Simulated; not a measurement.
# N2H (doublet): PBE, r2SCAN, PBE0, B3LYP over a scan of the angle N2–N1–H3, cc-pVDZ

Aim: run N2H (doublet) with these functionals over a scan of the angle N2–N1–H3, and hold them against the top wave-function level at the same points.

The runs use an electronic-structure code, Gaussian basis; cc-pVDZ, all electrons in the functionals.

Plan: PBE, r2SCAN, PBE0, B3LYP, at 72.1°; 88.5°; 104.3°; 117.5°; 125.6°; 139.5°; 155.1°; 180.0°.

15 further runs of the same task are left out: 1 for a known fault of the program, 12 that didn't finish, 2 set aside as unsound or not needed.

## (1) The geometry

The geometry derives from a PBE0/def2-TZVP stationary point (not a proven minimum). One angle is set to the value named; bond lengths are kept.

3 atoms, charge 0, spin multiplicity 2.

Atoms are counted from 1 here; the program's logs count them from 0.

Bond lengths: N1–N2 1.165 Å, N1–H3 1.057 Å. Angles: N2–N1–H3 117.5°.

No dispersion term is added. B3LYP takes the VWN-RPA correlation.

The geometry shown and the zero of energy belong to the point 117.5°. The yardstick, UCCSDT(Q), and other wave-function levels (R restricted, U unrestricted, valence and pair active spaces) come from earlier runs.

## (2) PBE, 72.1°

The input, in.yaml:

```yaml
crystal:
  periodic: [false, false, false]
  atoms:
    - {symbol: N, position_ang: [0.000000, -0.341313, 0.462062]}
    - {symbol: N, position_ang: [0.000000, 0.292460, -0.515077]}
    - {symbol: H, position_ang: [0.000000, 0.678886, 0.736711]}
basis:
  gaussian: {orbitals: cc-pVDZ}
magnetization: {spin_polarized: true, initial_magnetization: 1}
hamiltonian: {xc: {name: PBE}}
output: {orbitals: {seedname: orbitals}}
```

Launch:

```console
$ dft run in.yaml --threads 1 --pin off --events-out ev --progress --plain --max-ram 2393MiB
```

The log of the run (excerpt; [...] marks lines left out):

```text
Functional definition: PBE
  name "PBE"
  cite "Perdew, Burke & Ernzerhof, Phys. Rev. Lett. 77, 3865 (1996) doi:10.1103/PhysRevLett.77.3865"
  parent pbe
[...]
318 factors; integrals over basis functions are off by at most 1.5e-3 eV
[...]
mean field -2989.33642113 eV, -109.8560872316 hartree, gradient 1.6e-5 eV, S^2 0.752240; 3 other end points of the search recorded, 0 dependent functions left out
reference -2989.33643419 eV, -109.8560877115 hartree; 8, 7 occupied and 25, 26 virtual orbitals, 318 factors
Total energy: -2989.33643419 eV, -109.8560877115 hartree
```

Wall time 0.94 s (1 thread of Arm Neoverse V1, shared host).

From the report: ⟨S²⟩ of the determinant 0.752 (pure doublet: 0.75).

## (3) PBE, 88.5°

The input, in.yaml:

```yaml
crystal:
  periodic: [false, false, false]
  atoms:
    - {symbol: N, position_ang: [0.000000, -0.269199, 0.495912]}
    - {symbol: N, position_ang: [0.000000, 0.218726, -0.561631]}
    - {symbol: H, position_ang: [0.000000, 0.701397, 0.913263]}
basis:
  gaussian: {orbitals: cc-pVDZ}
magnetization: {spin_polarized: true, initial_magnetization: 1}
hamiltonian: {xc: {name: PBE}}
output: {orbitals: {seedname: orbitals}}
```

The command is unchanged.

The log of the run (excerpt; [...] marks lines left out):

```text
Functional definition: PBE
  name "PBE"
  cite "Perdew, Burke & Ernzerhof, Phys. Rev. Lett. 77, 3865 (1996) doi:10.1103/PhysRevLett.77.3865"
  parent pbe
[...]
318 factors; integrals over basis functions are off by at most 1.6e-3 eV
[...]
mean field -2990.31534251 eV, -109.8920619285 hartree, gradient 6.0e-5 eV, S^2 0.752831; 0 other end points of the search recorded, 0 dependent functions left out
reference -2990.31535564 eV, -109.8920624111 hartree; 8, 7 occupied and 25, 26 virtual orbitals, 318 factors
Total energy: -2990.31535564 eV, -109.8920624111 hartree
```

Run time: 0.54 s. Hardware: 1 thread of Arm Neoverse V1, shared host.

From the report: ⟨S²⟩ of the determinant 0.753 (pure doublet: 0.75).

## (4) PBE, 104.3°

The input, in.yaml:

```yaml
crystal:
  periodic: [false, false, false]
  atoms:
    - {symbol: N, position_ang: [0.000000, -0.194499, 0.518939]}
    - {symbol: N, position_ang: [0.000000, 0.143441, -0.595630]}
    - {symbol: H, position_ang: [0.000000, 0.709522, 1.065732]}
basis:
  gaussian: {orbitals: cc-pVDZ}
magnetization: {spin_polarized: true, initial_magnetization: 1}
hamiltonian: {xc: {name: PBE}}
output: {orbitals: {seedname: orbitals}}
```

The command is unchanged.

The log of the run (excerpt; [...] marks lines left out):

```text
Functional definition: PBE
  name "PBE"
  cite "Perdew, Burke & Ernzerhof, Phys. Rev. Lett. 77, 3865 (1996) doi:10.1103/PhysRevLett.77.3865"
  parent pbe
[...]
318 factors; integrals over basis functions are off by at most 1.6e-3 eV
[...]
mean field -2990.85498211 eV, -109.9118933182 hartree, gradient 8.8e-5 eV, S^2 0.752926; 0 other end points of the search recorded, 0 dependent functions left out
reference -2990.85499566 eV, -109.9118938161 hartree; 8, 7 occupied and 25, 26 virtual orbitals, 318 factors
Total energy: -2990.85499566 eV, -109.9118938161 hartree
```

Wall time 0.51 s (1 thread of Arm Neoverse V1, shared host).

From the report: ⟨S²⟩ of the determinant 0.753 (pure doublet: 0.75).

## (5) PBE, 117.5°

The input, in.yaml:

```yaml
crystal:
  periodic: [false, false, false]
  atoms:
    - {symbol: N, position_ang: [0.000000, -0.129220, 0.530635]}
    - {symbol: N, position_ang: [0.000000, 0.078416, -0.615382]}
    - {symbol: H, position_ang: [0.000000, 0.705987, 1.177680]}
basis:
  gaussian: {orbitals: cc-pVDZ}
magnetization: {spin_polarized: true, initial_magnetization: 1}
hamiltonian: {xc: {name: PBE}}
output: {orbitals: {seedname: orbitals}}
```

The command is unchanged.

The log of the run (excerpt; [...] marks lines left out):

```text
Functional definition: PBE
  name "PBE"
  cite "Perdew, Burke & Ernzerhof, Phys. Rev. Lett. 77, 3865 (1996) doi:10.1103/PhysRevLett.77.3865"
  parent pbe
[...]
319 factors; integrals over basis functions are off by at most 1.6e-3 eV
[...]
mean field -2990.99417330 eV, -109.9170085001 hartree, gradient 7.2e-6 eV, S^2 0.752639; 0 other end points of the search recorded, 0 dependent functions left out
reference -2990.99418693 eV, -109.9170090010 hartree; 8, 7 occupied and 25, 26 virtual orbitals, 319 factors
Total energy: -2990.99418693 eV, -109.9170090010 hartree
```

Run time: 0.54 s. Hardware: 1 thread of Arm Neoverse V1, shared host.

From the report: ⟨S²⟩ of the determinant 0.753 (pure doublet: 0.75).

## (6) PBE, 125.6°

The input, in.yaml:

```yaml
crystal:
  periodic: [false, false, false]
  atoms:
    - {symbol: N, position_ang: [0.000000, -0.088225, 0.534340]}
    - {symbol: N, position_ang: [0.000000, 0.037912, -0.623485]}
    - {symbol: H, position_ang: [0.000000, 0.699172, 1.238786]}
basis:
  gaussian: {orbitals: cc-pVDZ}
magnetization: {spin_polarized: true, initial_magnetization: 1}
hamiltonian: {xc: {name: PBE}}
output: {orbitals: {seedname: orbitals}}
```

Same command.

The log of the run (excerpt; [...] marks lines left out):

```text
Functional definition: PBE
  name "PBE"
  cite "Perdew, Burke & Ernzerhof, Phys. Rev. Lett. 77, 3865 (1996) doi:10.1103/PhysRevLett.77.3865"
  parent pbe
[...]
319 factors; integrals over basis functions are off by at most 1.6e-3 eV
[...]
mean field -2990.96196488 eV, -109.9158248625 hartree, gradient 1.2e-5 eV, S^2 0.752423; 0 other end points of the search recorded, 0 dependent functions left out
reference -2990.96197864 eV, -109.9158253680 hartree; 8, 7 occupied and 25, 26 virtual orbitals, 319 factors
Total energy: -2990.96197864 eV, -109.9158253680 hartree
```

Wall time 0.55 s (1 thread of Arm Neoverse V1, shared host).

From the report: ⟨S²⟩ of the determinant 0.752 (pure doublet: 0.75).

From 117.5°: +3.1 kJ/mol.

## (7) PBE, 139.5°

The input, in.yaml:

```yaml
crystal:
  periodic: [false, false, false]
  atoms:
    - {symbol: N, position_ang: [0.000000, -0.016999, 0.534471]}
    - {symbol: N, position_ang: [0.000000, -0.031889, -0.630109]}
    - {symbol: H, position_ang: [0.000000, 0.679372, 1.329018]}
basis:
  gaussian: {orbitals: cc-pVDZ}
magnetization: {spin_polarized: true, initial_magnetization: 1}
hamiltonian: {xc: {name: PBE}}
output: {orbitals: {seedname: orbitals}}
```

Launched as before.

The log of the run (excerpt; [...] marks lines left out):

```text
Functional definition: PBE
  name "PBE"
  cite "Perdew, Burke & Ernzerhof, Phys. Rev. Lett. 77, 3865 (1996) doi:10.1103/PhysRevLett.77.3865"
  parent pbe
[...]
319 factors; integrals over basis functions are off by at most 1.5e-3 eV
[...]
mean field -2990.73498693 eV, -109.9074835767 hartree, gradient 1.2e-5 eV, S^2 0.752070; 0 other end points of the search recorded, 0 dependent functions left out
reference -2990.73500084 eV, -109.9074840879 hartree; 8, 7 occupied and 25, 26 virtual orbitals, 319 factors
Total energy: -2990.73500084 eV, -109.9074840879 hartree
```

Wall time 0.54 s (1 thread of Arm Neoverse V1, shared host).

From the report: ⟨S²⟩ of the determinant 0.752 (pure doublet: 0.75).

From 117.5°: +25.0 kJ/mol.

## (8) PBE, 155.1°

The input, in.yaml:

```yaml
crystal:
  periodic: [false, false, false]
  atoms:
    - {symbol: N, position_ang: [0.000000, 0.063185, 0.525268]}
    - {symbol: N, position_ang: [0.000000, -0.109620, -0.626516]}
    - {symbol: H, position_ang: [0.000000, 0.645280, 1.406973]}
basis:
  gaussian: {orbitals: cc-pVDZ}
magnetization: {spin_polarized: true, initial_magnetization: 1}
hamiltonian: {xc: {name: PBE}}
output: {orbitals: {seedname: orbitals}}
```

Launched as before.

The log of the run (excerpt; [...] marks lines left out):

```text
Functional definition: PBE
  name "PBE"
  cite "Perdew, Burke & Ernzerhof, Phys. Rev. Lett. 77, 3865 (1996) doi:10.1103/PhysRevLett.77.3865"
  parent pbe
[...]
318 factors; integrals over basis functions are off by at most 1.4e-3 eV
[...]
mean field -2990.29379237 eV, -109.8912699757 hartree, gradient 3.2e-5 eV, S^2 0.751708; 5 other end points of the search recorded, 0 dependent functions left out
reference -2990.29380642 eV, -109.8912704921 hartree; 8, 7 occupied and 25, 26 virtual orbitals, 318 factors
Total energy: -2990.29380642 eV, -109.8912704921 hartree
```

Run time: 1.1 s. Hardware: 1 thread of Arm Neoverse V1, shared host.

From the report: ⟨S²⟩ of the determinant 0.752 (pure doublet: 0.75).

From 117.5°: +67.6 kJ/mol.

## (9) PBE, 180.0°

The input, in.yaml:

```yaml
crystal:
  periodic: [false, false, false]
  atoms:
    - {symbol: N, position_ang: [0.000000, 0.000000, 0.036051]}
    - {symbol: N, position_ang: [0.000000, 0.000000, -1.128624]}
    - {symbol: H, position_ang: [0.000000, 0.000000, 1.092573]}
basis:
  gaussian: {orbitals: cc-pVDZ}
magnetization: {spin_polarized: true, initial_magnetization: 1}
hamiltonian: {xc: {name: PBE}}
output: {orbitals: {seedname: orbitals}}
```

Same command.

The log of the run (excerpt; [...] marks lines left out):

```text
Functional definition: PBE
  name "PBE"
  cite "Perdew, Burke & Ernzerhof, Phys. Rev. Lett. 77, 3865 (1996) doi:10.1103/PhysRevLett.77.3865"
  parent pbe
[...]
318 factors; integrals over basis functions are off by at most 1.2e-3 eV
[...]
mean field -2989.72212828 eV, -109.8702617078 hartree, gradient 5.1e-5 eV, S^2 0.751430; 4 other end points of the search recorded, 0 dependent functions left out
reference -2989.72214257 eV, -109.8702622330 hartree; 8, 7 occupied and 25, 26 virtual orbitals, 318 factors
Total energy: -2989.72214257 eV, -109.8702622330 hartree
```

It took 1.3 s on 1 thread of Arm Neoverse V1, shared host.

From the report: ⟨S²⟩ of the determinant 0.751 (pure doublet: 0.75).

From 117.5°: +122.7 kJ/mol.

## (10) r2SCAN, 72.1°

The input, in.yaml:

```yaml
crystal:
  periodic: [false, false, false]
  atoms:
    - {symbol: N, position_ang: [0.000000, -0.341313, 0.462062]}
    - {symbol: N, position_ang: [0.000000, 0.292460, -0.515077]}
    - {symbol: H, position_ang: [0.000000, 0.678886, 0.736711]}
basis:
  gaussian: {orbitals: cc-pVDZ}
magnetization: {spin_polarized: true, initial_magnetization: 1}
hamiltonian: {xc: {name: r2SCAN}}
output: {forces: true}
```

Same command.

The log of the run:

```text
Functional definition: r2SCAN
  name "r2SCAN"
  cite "Furness, Kaplan, Ning, Perdew & Sun, J. Phys. Chem. Lett. 11, 8208 (2020) doi:10.1021/acs.jpclett.0c02405"
  cite "Furness, Kaplan, Ning, Perdew & Sun, J. Phys. Chem. Lett. 11, 9248 (2020) doi:10.1021/acs.jpclett.0c03077"
  parent r2scan
  parameter k0 = 0.174
  parameter k1 = 0.065
  parameter a1 = 4.9479
  exchange = r2scan_x(k0 = k0, k1 = k1, a1 = a1)
  correlation = r2scan_c
318 factors; integrals over basis functions are off by at most 1.5e-3 eV
mean field evaluation 1: about -2989.5628 eV, gradient 1.8e1 eV
mean field evaluation 2: about -2989.7849 eV, gradient 1.7e1 eV
mean field evaluation 4: about -2991.0759 eV, gradient 1.5e0 eV
mean field evaluation 8: about -2991.0864 eV, gradient 3.0e-2 eV
mean field evaluation 16: about -2991.0864 eV, gradient 4.6e-5 eV
mean field -2991.08643568 eV, -109.9203990801 hartree, gradient 4.6e-5 eV, S^2 0.754501; 0 other end points of the search recorded, 0 dependent functions left out
the calculation of the forces begins
reference -2991.08643964 eV, -109.9203992255 hartree; 8, 7 occupied and 25, 26 virtual orbitals, 318 factors
Total energy: -2991.08643964 eV, -109.9203992255 hartree
Atom 0 at     0.000000    -0.341313     0.462062 Å, force     0.000000    -1.480661     4.195996 eV/Å
Atom 1 at     0.000000     0.292460    -0.515077 Å, force    -0.000000     1.254905    -8.065029 eV/Å
Atom 2 at     0.000000     0.678886     0.736711 Å, force    -0.000000     0.225756     3.869033 eV/Å
Dipole moment:    -0.000000     0.193586     0.205116 e Å
```

Run time: 1.5 s. Hardware: 1 thread of Arm Neoverse V1, shared host.

From the report: ⟨S²⟩ of the determinant 0.755 (pure doublet: 0.75).

## (11) r2SCAN, 88.5°

The input, in.yaml:

```yaml
crystal:
  periodic: [false, false, false]
  atoms:
    - {symbol: N, position_ang: [0.000000, -0.269199, 0.495912]}
    - {symbol: N, position_ang: [0.000000, 0.218726, -0.561631]}
    - {symbol: H, position_ang: [0.000000, 0.701397, 0.913263]}
basis:
  gaussian: {orbitals: cc-pVDZ}
magnetization: {spin_polarized: true, initial_magnetization: 1}
hamiltonian: {xc: {name: r2SCAN}}
```

Launched as before.

The log of the run (excerpt; [...] marks lines left out):

```text
Functional definition: r2SCAN
  name "r2SCAN"
  cite "Furness, Kaplan, Ning, Perdew & Sun, J. Phys. Chem. Lett. 11, 8208 (2020) doi:10.1021/acs.jpclett.0c02405"
  cite "Furness, Kaplan, Ning, Perdew & Sun, J. Phys. Chem. Lett. 11, 9248 (2020) doi:10.1021/acs.jpclett.0c03077"
  parent r2scan
[...]
318 factors; integrals over basis functions are off by at most 1.6e-3 eV
[...]
mean field -2992.09254864 eV, -109.9573730494 hartree, gradient 3.2e-5 eV, S^2 0.755271; 0 other end points of the search recorded, 0 dependent functions left out
reference -2992.09255297 eV, -109.9573732086 hartree; 8, 7 occupied and 25, 26 virtual orbitals, 318 factors
Total energy: -2992.09255297 eV, -109.9573732086 hartree
```

Wall time 1.3 s (1 thread of Arm Neoverse V1, shared host).

From the report: ⟨S²⟩ of the determinant 0.755 (pure doublet: 0.75).

## (12) r2SCAN, 104.3°

The input, in.yaml:

```yaml
crystal:
  periodic: [false, false, false]
  atoms:
    - {symbol: N, position_ang: [0.000000, -0.194499, 0.518939]}
    - {symbol: N, position_ang: [0.000000, 0.143441, -0.595630]}
    - {symbol: H, position_ang: [0.000000, 0.709522, 1.065732]}
basis:
  gaussian: {orbitals: cc-pVDZ}
magnetization: {spin_polarized: true, initial_magnetization: 1}
hamiltonian: {xc: {name: r2SCAN}}
```

Launched as before.

The log of the run (excerpt; [...] marks lines left out):

```text
Functional definition: r2SCAN
  name "r2SCAN"
  cite "Furness, Kaplan, Ning, Perdew & Sun, J. Phys. Chem. Lett. 11, 8208 (2020) doi:10.1021/acs.jpclett.0c02405"
  cite "Furness, Kaplan, Ning, Perdew & Sun, J. Phys. Chem. Lett. 11, 9248 (2020) doi:10.1021/acs.jpclett.0c03077"
  parent r2scan
[...]
318 factors; integrals over basis functions are off by at most 1.6e-3 eV
[...]
mean field -2992.62572131 eV, -109.9769667834 hartree, gradient 2.8e-5 eV, S^2 0.755649; 0 other end points of the search recorded, 0 dependent functions left out
reference -2992.62572585 eV, -109.9769669503 hartree; 8, 7 occupied and 25, 26 virtual orbitals, 318 factors
Total energy: -2992.62572585 eV, -109.9769669503 hartree
```

Wall time 1.3 s (1 thread of Arm Neoverse V1, shared host).

From the report: ⟨S²⟩ of the determinant 0.756 (pure doublet: 0.75).

## (13) r2SCAN, 117.5°

The input, in.yaml:

```yaml
crystal:
  periodic: [false, false, false]
  atoms:
    - {symbol: N, position_ang: [0.000000, -0.129220, 0.530635]}
    - {symbol: N, position_ang: [0.000000, 0.078416, -0.615382]}
    - {symbol: H, position_ang: [0.000000, 0.705987, 1.177680]}
basis:
  gaussian: {orbitals: cc-pVDZ}
magnetization: {spin_polarized: true, initial_magnetization: 1}
hamiltonian: {xc: {name: r2SCAN}}
output: {forces: true}
```

The command is unchanged.

The log of the run:

```text
Functional definition: r2SCAN
  name "r2SCAN"
  cite "Furness, Kaplan, Ning, Perdew & Sun, J. Phys. Chem. Lett. 11, 8208 (2020) doi:10.1021/acs.jpclett.0c02405"
  cite "Furness, Kaplan, Ning, Perdew & Sun, J. Phys. Chem. Lett. 11, 9248 (2020) doi:10.1021/acs.jpclett.0c03077"
  parent r2scan
  parameter k0 = 0.174
  parameter k1 = 0.065
  parameter a1 = 4.9479
  exchange = r2scan_x(k0 = k0, k1 = k1, a1 = a1)
  correlation = r2scan_c
319 factors; integrals over basis functions are off by at most 1.6e-3 eV
mean field evaluation 1: about -2991.2087 eV, gradient 1.8e1 eV
mean field evaluation 2: about -2991.2848 eV, gradient 1.8e1 eV
mean field evaluation 4: about -2992.7284 eV, gradient 1.9e0 eV
mean field evaluation 8: about -2992.7438 eV, gradient 3.3e-2 eV
mean field evaluation 16: about -2992.7438 eV, gradient 2.1e-5 eV
mean field -2992.74382998 eV, -109.9813071971 hartree, gradient 2.1e-5 eV, S^2 0.755289; 0 other end points of the search recorded, 0 dependent functions left out
the calculation of the forces begins
reference -2992.74383463 eV, -109.9813073680 hartree; 8, 7 occupied and 25, 26 virtual orbitals, 319 factors
Total energy: -2992.74383463 eV, -109.9813073680 hartree
Atom 0 at     0.000000    -0.129220     0.530635 Å, force     0.000000    -0.796066     1.266644 eV/Å
Atom 1 at     0.000000     0.078416    -0.615382 Å, force    -0.000000     0.322450    -1.585206 eV/Å
Atom 2 at     0.000000     0.705987     1.177680 Å, force    -0.000000     0.473616     0.318562 eV/Å
Dipole moment:     0.000000     0.223610     0.310349 e Å
```

Wall time 1.5 s (1 thread of Arm Neoverse V1, shared host).

From the report: ⟨S²⟩ of the determinant 0.755 (pure doublet: 0.75).

## (14) r2SCAN, 125.6°

The input, in.yaml:

```yaml
crystal:
  periodic: [false, false, false]
  atoms:
    - {symbol: N, position_ang: [0.000000, -0.088225, 0.534340]}
    - {symbol: N, position_ang: [0.000000, 0.037912, -0.623485]}
    - {symbol: H, position_ang: [0.000000, 0.699172, 1.238786]}
basis:
  gaussian: {orbitals: cc-pVDZ}
magnetization: {spin_polarized: true, initial_magnetization: 1}
hamiltonian: {xc: {name: r2SCAN}}
```

The command is unchanged.

The log of the run (excerpt; [...] marks lines left out):

```text
Functional definition: r2SCAN
  name "r2SCAN"
  cite "Furness, Kaplan, Ning, Perdew & Sun, J. Phys. Chem. Lett. 11, 8208 (2020) doi:10.1021/acs.jpclett.0c02405"
  cite "Furness, Kaplan, Ning, Perdew & Sun, J. Phys. Chem. Lett. 11, 9248 (2020) doi:10.1021/acs.jpclett.0c03077"
  parent r2scan
[...]
319 factors; integrals over basis functions are off by at most 1.6e-3 eV
[...]
mean field -2992.69560694 eV, -109.9795350330 hartree, gradient 2.6e-5 eV, S^2 0.754955; 0 other end points of the search recorded, 0 dependent functions left out
reference -2992.69561174 eV, -109.9795352094 hartree; 8, 7 occupied and 25, 26 virtual orbitals, 319 factors
Total energy: -2992.69561174 eV, -109.9795352094 hartree
```

It took 1.4 s on 1 thread of Arm Neoverse V1, shared host.

From the report: ⟨S²⟩ of the determinant 0.755 (pure doublet: 0.75).

From 117.5°: +4.7 kJ/mol.

## (15) r2SCAN, 139.5°

The input, in.yaml:

```yaml
crystal:
  periodic: [false, false, false]
  atoms:
    - {symbol: N, position_ang: [0.000000, -0.016999, 0.534471]}
    - {symbol: N, position_ang: [0.000000, -0.031889, -0.630109]}
    - {symbol: H, position_ang: [0.000000, 0.679372, 1.329018]}
basis:
  gaussian: {orbitals: cc-pVDZ}
magnetization: {spin_polarized: true, initial_magnetization: 1}
hamiltonian: {xc: {name: r2SCAN}}
```

The command is unchanged.

The log of the run (excerpt; [...] marks lines left out):

```text
Functional definition: r2SCAN
  name "r2SCAN"
  cite "Furness, Kaplan, Ning, Perdew & Sun, J. Phys. Chem. Lett. 11, 8208 (2020) doi:10.1021/acs.jpclett.0c02405"
  cite "Furness, Kaplan, Ning, Perdew & Sun, J. Phys. Chem. Lett. 11, 9248 (2020) doi:10.1021/acs.jpclett.0c03077"
  parent r2scan
[...]
319 factors; integrals over basis functions are off by at most 1.5e-3 eV
[...]
mean field -2992.44006663 eV, -109.9701441000 hartree, gradient 3.2e-5 eV, S^2 0.754351; 0 other end points of the search recorded, 0 dependent functions left out
reference -2992.44007159 eV, -109.9701442824 hartree; 8, 7 occupied and 25, 26 virtual orbitals, 319 factors
Total energy: -2992.44007159 eV, -109.9701442824 hartree
```

Wall time 1.4 s (1 thread of Arm Neoverse V1, shared host).

From the report: ⟨S²⟩ of the determinant 0.754 (pure doublet: 0.75).

From 117.5°: +29.3 kJ/mol.

(Continued in part 2 of 3.)
